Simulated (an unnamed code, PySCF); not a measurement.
For rock-salt LiH, PBE (plane waves, PAW; the unnamed code) gives:

| Item | Result |
|---|---|
| equilibrium lattice constant a | 4.006 Å |
| bulk modulus | 36.3 GPa |

Task: What does CCSD (GTH pseudopotentials with an all-electron correction, Gaussian basis, Li 1s left out of the correlation; PySCF) give for the same quantities?

Result: 
- lattice constant a: 4.031 ± 0.022 Å (grows by 0.6 %, about as much as the uncertainty)
- bulk modulus: 36.1 ± 1.1 GPa (unchanged within the uncertainty)

For comparison: lattice constant a 3.979 Å (measured, static lattice: zero-point anharmonic expansion removed; as tabulated in Mejia-Rodriguez and Trickey (2018), arXiv:1807.09216); bulk modulus 40.1 GPa (measured, 0 K value with the zero-point phonon effect removed; as tabulated in Mejia-Rodriguez and Trickey (2018), arXiv:1807.09216).

Changes are worked out from the printed values.

Unless a cell is named, each level is at its own relaxed cell (PBE 8.04, CCSD 8.19 Å³/atom).

The unnamed code's density-functional and Hartree–Fock values are scalar-relativistic unless marked +SOC, with PAW data made under PBE.
